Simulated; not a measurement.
Task: RbCl (rock salt, Fm-3m) is relaxed with LDA (plane waves, PAW). What lattice parameters of the conventional cell result?

Result: a = 6.378 Å.

Task: Is it a metal or does it have a gap at this level?

Result: A gap of 4.85 eV, direct.

Measured, for comparison: gap (eV) 8.50 [temperature not stated; as given in arXiv:cond-mat/9809176] against 4.85 (no spin–orbit coupling); a (Å) 6.532 [0 K or low temperature; as given in Klaus Doll, Hermann Stoll, Physical review. B, Condensed matter (1998), arXiv:cond-mat/9801031] against 6.378. The calculation is for a static lattice.

The cell was relaxed with LDA under the symmetry of its start; phonons on a q-mesh show no instability. Scalar-relativistic: spin–orbit coupling is off unless named, which matters more the heavier the elements.

Potentials: the later of the program's two PAW sets.
